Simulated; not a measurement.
A calculation on rock-salt MgS returned lattice constant a 5.239 Å, formation enthalpy -1.531 eV/atom.

For reference: lattice constant a 5.188 Å (measured, corrected for zero-point motion; as tabulated in Goldzak et al. (2022), arXiv:2208.04865); formation enthalpy -1.79 eV/atom (measured, 298 K, not corrected to a static lattice; as tabulated in Zhang et al. (2018), doi:10.1038/s41524-018-0065-z).

Problem. Which level of theory produced these numbers?
(A) rVV10
(B) r²SCAN-D4
(C) r²SCAN+rVV10
(D) PBE

Solution. A, rVV10

The others give: r²SCAN-D4 5.184 Å, -1.723 eV/atom; PBE 5.230 Å, -1.443 eV/atom; r²SCAN+rVV10 5.189 Å, -1.699 eV/atom. In at least one of the relaxed structures behind the r²SCAN-D4 formation enthalpy, a distance lies near a switch of the dispersion term, which can move that cell.

Unless a cell is named, each level is at its own relaxed cell (PBE 17.88, r²SCAN-D4 17.41, r²SCAN+rVV10 17.47, rVV10 17.97 Å³/atom).

The program's density-functional and Hartree–Fock values are scalar-relativistic unless marked +SOC, with PAW data made under PBE.
